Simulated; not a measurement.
# SiF− (singlet): one geometry, many settings at distance Si1–F2 = 2.714 Å

What do other methods and options give for SiF− (singlet) at this geometry, and how long do they take?

Computed with an electronic-structure code, Gaussian basis. Level: the settings change from run to run.

35 further runs of the same task are left out: 18 for a known fault of the program, 2 for a mislabelled method, 9 that didn't finish, 6 set aside as unsound or not needed.

### 1 The system

The geometry derives from a PBE0/def2-TZVPD stationary point (not a proven minimum). One bond is set to the value named and the two fragments are kept rigid.

2 atoms, charge -1, spin multiplicity 1.

Atoms are counted from 1 here; the program's logs count them from 0.

No contacts short enough for the rule that draws bonds.

As a file:

```xyz
2

Si    0.00000    0.00000    0.00000
F     0.00000    0.00000    2.71400
```

### 2 CISDTQ/STO-3G

Contents of in.yaml:

```yaml
crystal:
  periodic: [false, false, false]
  atoms:
    - {symbol: Si, position_ang: [0.000000, 0.000000, 0.000000]}
    - {symbol: F, position_ang: [0.000000, 0.000000, 2.714000]}
basis:
  gaussian: {orbitals: STO-3G}
total_charge: -1
correlation: {active_space: {ras: {orbitals: [6, 0, 2], electrons: 12, max_holes: 4, max_particles: 4}, fixed_orbitals: true}}
output: {forces: true}
```

The run is started by

```sh
$ dft run in.yaml --threads 1 --pin off --events-out ev --progress --plain --max-ram 2393MiB
```

Standard output:

```text
Functional definition: HF
  name "HF"
  cite "Fock, Z. Phys. 61, 126 (1930) doi:10.1007/BF01340294"
  parent pbe
  exchange = exact_x
  correlation = 0
159 factors; integrals over basis functions are off by at most 1.9e-5 eV
mean field evaluation 1: about -10423.7158 eV, gradient 6.0e0 eV
mean field evaluation 2: about -10423.7230 eV, gradient 6.0e0 eV
mean field evaluation 4: about -10424.3347 eV, gradient 4.2e-1 eV
mean field evaluation 8: about -10424.3373 eV, gradient 7.3e-6 eV
mean field evaluation 16: about -10424.3373 eV, gradient 3.7e-5 eV
mean field -10424.33728775 eV, -383.0873294553 hartree, gradient 2.7e-6 eV, S^2 0.000000; 2 other end points of the search recorded, 0 dependent functions left out
reference -10424.33728775 eV, -383.0873294553 hartree; 12, 12 occupied and 2, 2 virtual orbitals, 159 factors
state -10426.45788951 eV, -383.1652601326 hartree
the calculation of the forces begins
Total energy: -10426.45788951 eV, -383.1652601326 hartree
Atom 0 at     0.000000     0.000000     0.000000 Å, force     0.000000    -0.000000     3.373380 eV/Å
Atom 1 at     0.000000     0.000000     2.714000 Å, force    -0.000000     0.000000    -3.373380 eV/Å
Dipole moment:    -0.000000    -0.000000     0.254839 e Å
```

It took 0.09 s on 1 thread of Arm Neoverse V2, shared host.

From the report: 192 determinants.

### 3 MP2 on UHF/aug-cc-pVDZ

Contents of in.yaml:

```yaml
crystal:
  periodic: [false, false, false]
  atoms:
    - {symbol: Si, position_ang: [0.000000, 0.000000, 0.000000]}
    - {symbol: F, position_ang: [0.000000, 0.000000, 2.714000]}
basis:
  gaussian: {orbitals: aug-cc-pVDZ}
total_charge: -1
magnetization: {spin_polarized: true, initial_magnetization: 0}
correlation: {method: mp2, electrons: outside_noble_gas}
```

Same command.

Standard output (excerpt; [...] marks lines left out):

```text
Functional definition: HF
  name "HF"
  cite "Fock, Z. Phys. 61, 126 (1930) doi:10.1007/BF01340294"
  parent pbe
[...]
489 factors; integrals over basis functions are off by at most 6.4e-4 eV
[...]
mean field -10566.58606358 eV, -388.3148755475 hartree, gradient 1.9e-6 eV, S^2 1.040183; 17 other end points of the search recorded, 0 dependent functions left out
6 core orbitals not correlated: weight in the atoms' cores, before any rotation towards them, 1.000 or more for the frozen orbitals, at most 0.000 for the correlated occupied ones
reference -10566.58606358 eV, -388.3148755475 hartree; 6, 6 occupied and 38, 38 virtual orbitals, 489 factors
second order -7.69542171 eV of doubles, -0.00000000 eV of singles
Total energy: -10574.28148530 eV, -388.5976770792 hartree
```

Wall time 2.2 s (1 thread of Arm Neoverse V2, shared host).

From the report: ⟨S²⟩ of the determinant 1.040 (pure singlet: 0.00). The determinant is far from a pure spin state, so its energy mixes those of several spin states (harmless only where they are near-degenerate, as at dissociation).

### 4 BCCD(T) on UHF/def2-mTZVP

Contents of in.yaml:

```yaml
crystal:
  periodic: [false, false, false]
  atoms:
    - {symbol: Si, position_ang: [0.000000, 0.000000, 0.000000]}
    - {symbol: F, position_ang: [0.000000, 0.000000, 2.714000]}
basis:
  gaussian: {orbitals: def2-mTZVP}
total_charge: -1
magnetization: {spin_polarized: true, initial_magnetization: 0}
correlation: {method: bccd_t, electrons: valence}
output: {forces: true}
```

Same command.

Standard output (excerpt; [...] marks lines left out):

```text
Functional definition: HF
  name "HF"
  cite "Fock, Z. Phys. 61, 126 (1930) doi:10.1007/BF01340294"
  parent pbe
[...]
327 factors; integrals over basis functions are off by at most 4.1e-4 eV
[...]
mean field -10566.85074741 eV, -388.3246024987 hartree, gradient 2.7e-6 eV, S^2 1.012784; 17 other end points of the search recorded, 0 dependent functions left out
determinant -10566.85074741 eV, -388.3246024987 hartree, with singles and doubles -10574.29989431 eV, -388.5983535981 hartree
determinant -10565.71156110 eV, -388.2827381738 hartree, with singles and doubles -10573.19891508 eV, -388.5578933575 hartree
determinant -10565.67615040 eV, -388.2814368546 hartree, with singles and doubles -10573.50040525 eV, -388.5689729168 hartree
determinant -10564.54530158 eV, -388.2398789271 hartree, with singles and doubles -10570.32029991 eV, -388.4521062014 hartree
[...]
6 core orbitals not correlated: weight in the atoms' cores, before any rotation towards them, 1.000 or more for the frozen orbitals, at most 0.000 for the correlated occupied ones
reference -10566.85074741 eV, -388.3246024987 hartree; 6, 6 occupied and 29, 29 virtual orbitals, 327 factors
second order -7.10965141 eV of doubles, -0.00000000 eV of singles
cycle   1  -7.41060724 eV  change    3.9e-2 eV  update   2.7e-2
[...]
cycle  17  -7.50117416 eV  change    7.7e-7 eV  update   4.9e-7
perturbative correction -0.35282688 eV, -0.0129661487 hartree
WARN: the results are in doubt because among natural orbitals full CI differs from the method by +1.107 eV
[...]
Total energy: -10574.70474845 eV, -388.6132317132 hartree
Atom 0 at     0.000000     0.000000     0.000000 Å, force    -0.000000     0.000000     1.629566 eV/Å
Atom 1 at     0.000000     0.000000     2.714000 Å, force    -0.000000    -0.000000    -1.629566 eV/Å
Dipole moment:    -0.000000    -0.000000    -0.856022 e Å
In doubt: among natural orbitals full CI differs from the method by +1.107 eV
```

Run time: 6.5 s. Hardware: 1 thread of Arm Neoverse V2, shared host.

From the report: ⟨S²⟩ of the determinant 1.013 (pure singlet: 0.00); correlation -7.8540 eV; largest double amplitude 0.35. The determinant is far from a pure spin state, so its energy mixes those of several spin states (harmless only where they are near-degenerate, as at dissociation). The program marks this result as in doubt; its last lines say why.

### 5 HF/def2-SVP

Contents of in.yaml:

```yaml
crystal:
  periodic: [false, false, false]
  atoms:
    - {symbol: Si, position_ang: [0.000000, 0.000000, 0.000000]}
    - {symbol: F, position_ang: [0.000000, 0.000000, 2.714000]}
basis:
  gaussian: {orbitals: def2-SVP}
total_charge: -1
magnetization: {spin_polarized: true, initial_magnetization: 0}
hamiltonian: {xc: hf}
accuracy: high
scf: {lower_state_search: light}
output: {forces: true, orbitals: {seedname: orbitals}}
```

Launched as before.

Standard output (excerpt; [...] marks lines left out):

```text
Functional definition: HF
  name "HF"
  cite "Fock, Z. Phys. 61, 126 (1930) doi:10.1007/BF01340294"
  parent pbe
[...]
470 factors; integrals over basis functions are off by at most 4.0e-9 eV
[...]
mean field -10560.30002599 eV, -388.0838679266 hartree, gradient 6.7e-9 eV, S^2 1.025137; 3 other end points of the search recorded, 0 dependent functions left out
[...]
reference -10560.30002599 eV, -388.0838679266 hartree; 12, 12 occupied and 20, 20 virtual orbitals, 470 factors
Total energy: -10560.30002599 eV, -388.0838679266 hartree
Atom 0 at     0.000000     0.000000     0.000000 Å, force    -0.000000    -0.000000     1.849358 eV/Å
Atom 1 at     0.000000     0.000000     2.714000 Å, force     0.000000    -0.000000    -1.849358 eV/Å
Dipole moment:    -0.000000     0.000000    -0.897417 e Å
```

Run time: 0.51 s. Hardware: 1 thread of Arm Neoverse V2, shared host.

From the report: ⟨S²⟩ of the determinant 1.025 (pure singlet: 0.00). The determinant is far from a pure spin state, so its energy mixes those of several spin states (harmless only where they are near-degenerate, as at dissociation).

### 6 BCCD(T)/aug-cc-pVDZ

Contents of in.yaml:

```yaml
crystal:
  periodic: [false, false, false]
  atoms:
    - {symbol: Si, position_ang: [0.000000, 0.000000, 0.000000]}
    - {symbol: F, position_ang: [0.000000, 0.000000, 2.714000]}
basis:
  gaussian: {orbitals: aug-cc-pVDZ}
total_charge: -1
magnetization: {spin_polarized: true, initial_magnetization: 0}
hamiltonian: {xc: {name: r2SCAN}}
correlation: {method: bccd_t, electrons: outside_noble_gas, diis_vectors: 2}
```

The command is unchanged.

Standard output (excerpt; [...] marks lines left out):

```text
Functional definition: r2SCAN
  name "r2SCAN"
  cite "Furness, Kaplan, Ning, Perdew & Sun, J. Phys. Chem. Lett. 11, 8208 (2020) doi:10.1021/acs.jpclett.0c02405"
  cite "Furness, Kaplan, Ning, Perdew & Sun, J. Phys. Chem. Lett. 11, 9248 (2020) doi:10.1021/acs.jpclett.0c03077"
  parent r2scan
[...]
489 factors; integrals over basis functions are off by at most 6.4e-4 eV
[...]
mean field -10591.04118651 eV, -389.2135847388 hartree, gradient 4.4e-6 eV, S^2 1.021657; 13 other end points of the search recorded, 0 dependent functions left out
6 core orbitals not correlated: weight in the atoms' cores, before any rotation towards them, 1.000 or more for the frozen orbitals, at most 0.000 for the correlated occupied ones
reference -10565.97531861 eV, -388.2924310835 hartree; 6, 6 occupied and 38, 38 virtual orbitals, 489 factors
second order -8.44858304 eV of doubles, -0.45827816 eV of singles
cycle   1  -7.75460943 eV  change     1.1e0 eV  update   2.1e-1
[...]
cycle  55  -8.73792399 eV  change   -4.6e-6 eV  update   2.9e-6
perturbative correction -0.38810057 eV, -0.0142624329 hartree
WARN: the results are in doubt because among natural orbitals the method converges to other amplitudes
Total energy: -10575.10134316 eV, -388.6278063001 hartree
In doubt: among natural orbitals the method converges to other amplitudes
```

Wall time 21 s (1 thread of Arm Neoverse V2, shared host).

From the report: ⟨S²⟩ of the determinant 1.022 (pure singlet: 0.00); correlation -9.1260 eV; largest double amplitude 0.16. The determinant is far from a pure spin state, so its energy mixes those of several spin states (harmless only where they are near-degenerate, as at dissociation). Mind the lines of doubt at the end of the log.

### 7 All runs side by side

 † marks a result that the program doubts.

| level | correlated | functions | energy (eV) | time |
| --- | --- | --- | --- | --- |
| CISDTQ/STO-3G | valence | 14 | -10426.4579 | 0.09 s |
| MP2 on UHF/aug-cc-pVDZ | outside noble gas | 50 | -10574.2815 | 2.2 s |
| BCCD(T) on UHF/def2-mTZVP † | valence | 41 | -10574.7047 | 6.5 s |
| HF/def2-SVP |  | 32 | -10560.3000 | 0.51 s |
| BCCD(T)/aug-cc-pVDZ (on r2SCAN orbitals) † | outside noble gas | 50 | -10575.1013 | 21 s |

### 8 Outcome

```
quantity                                             value
    runs                                                 5
quickest                             CISDTQ/STO-3G, 0.09 s
 slowest  BCCD(T)/aug-cc-pVDZ (on r2SCAN orbitals) †, 21 s
```

**Reading.** Total energies in different bases, with other cores or another treatment of relativity can't be set against each other. BCCD(T)/aug-cc-pVDZ (on r2SCAN orbitals) † took 228 times as long as CISDTQ/STO-3G; the jobs differ in more than the method.
